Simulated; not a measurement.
According to the unnamed program at the LDA level (PAW), AlNi in the CsCl type structure (Pm-3m) relaxes to a = 2.833 Å. Against the elements it lies at -0.70 eV/atom, with no fitted shifts.

Electronic character: metallic (no gap).

An equation-of-state fit gives a bulk modulus of 186 GPa. The relaxed-ion elastic constants in GPa are C11 = 241, C12 = 158, C44 = 133. The elastic constants imply a Debye temperature near 541 K. The highest mode at Γ lies at 38.1 meV.

Measured, for comparison: a (Å) 2.882 [static lattice; 0 K; as given in H. Levämäki, M. P. J. Punkkinen, K. Kokko et al., Physical Review B (2014), arXiv:1402.3671] against 2.833; B₀ (GPa) 156 [room temperature; as given in arXiv:1910.09660] against 186; ΔH_f (eV/atom) -0.64 [room temperature; 298 K; as given in Amanda Wang, Ryan Kingsbury, Matthew McDermott et al., Scientific Reports (2021), doi:10.1038/s41598-021-94550-5] against -0.70. The calculation is for a static lattice.

The LDA relaxation kept the symmetry of its start; of distortions, only those at the zone centre were tested. No spin polarisation was allowed. As this level gives no gap, shear constants depend on the k-mesh and smearing (Fermi–Dirac, 0.1 eV here). The references are the lowest solids computed at this level, not always the standard phases.

Potentials: the later of the program's two PAW sets.
